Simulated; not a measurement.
Lattice thermal conductivity of CaO in the rock salt structure

Method: a three-phonon Boltzmann calculation with natural isotopes; PBEsol functional, plane-wave PAW; third-order constants from a 128-atom supercell out to 5.0 Å, harmonic mesh 8×8×8, k mesh 8×8×8, scattering mesh 19×19×19. Unless called populations, κ holds the coherence term between modes besides the Boltzmann populations.

| T (K) | κ (W/m/K) | κ, relaxation time | coherences (mean) |
|---|---|---|---|
| 150 | 56 | 52 | 0.059 |
| 200 | 40 | 38 | 0.090 |
| 250 | 32 | 30 | 0.12 |
| 300 | 26 | 25 | 0.14 |
| 400 | 20 | 19 | 0.17 |
| 500 | 16 | 15 | 0.19 |
| 600 | 13 | 12 | 0.21 |
| 800 | 10.0 | 9.5 | 0.25 |
| 1000 | 8.1 | 7.7 | 0.28 |

```yaml
highest_phonon_frequency: 16.5 THz
exponent n of κ ∝ T⁻ⁿ above 300 K: 0.97
```

Computed at 300 K against measurement: lattice thermal conductivity 26.1 computed, 27 measured W/(m K) (-3 %; Cormac Toher, Corey Oses, Jose J. Plata et al., Physical Review Materials (2017), arXiv:1611.05714).  

Four-phonon, boundary and defect scattering are left out; adding them would lower the computed value.

The crystal is held in this phase throughout; melting and phase transitions are not modelled.

The PAW data sets were generated under PBE and serve the other functionals too.
